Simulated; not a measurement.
For bcc Rb, PBEsol (plane waves, PAW) gives:

- equilibrium lattice constant a: 5.569 Å
- bulk modulus: 2.95 GPa
- cohesive energy: 0.84 eV/atom

### Question
What does Hartree–Fock (plane waves, PAW) give for the same quantities?

### Answer

- lattice constant a: 6.280 Å (rises by 13 %)
- bulk modulus: 1.63 GPa (shrinks by 45 %)
- cohesive energy: 0.06 eV/atom (falls by 0.78 eV/atom)

For comparison: lattice constant a 5.576 Å (measured, low-temperature or extrapolated to 0 K; zero-point anharmonic expansion removed; as tabulated in Csonka et al. (2009), arXiv:0903.4037); bulk modulus 2.92 GPa (measured, corrected for temperature and zero-point phonon effects, our sources range from 2.92 to 3.60; as tabulated in Levämäki et al. (2014), arXiv:1402.3671); cohesive energy 0.86 eV/atom (measured, static lattice: zero-point vibration energy added; as tabulated in Mejia-Rodriguez and Trickey (2018), arXiv:1807.09216).

Changes are worked out from the printed values.

Unless a cell is named, each level is at its own relaxed cell (PBEsol 86.37, Hartree–Fock 123.82 Å³/atom).

Caveats: Hartree–Fock leaves out electron correlation, and its lattice constant is over a tenth larger than the measured one. No magnetic moments were set for the crystal, so a lower spin-polarised Hartree–Fock state isn't ruled out. The program's density-functional and Hartree–Fock values are scalar-relativistic unless marked +SOC, with PAW data made under PBE.
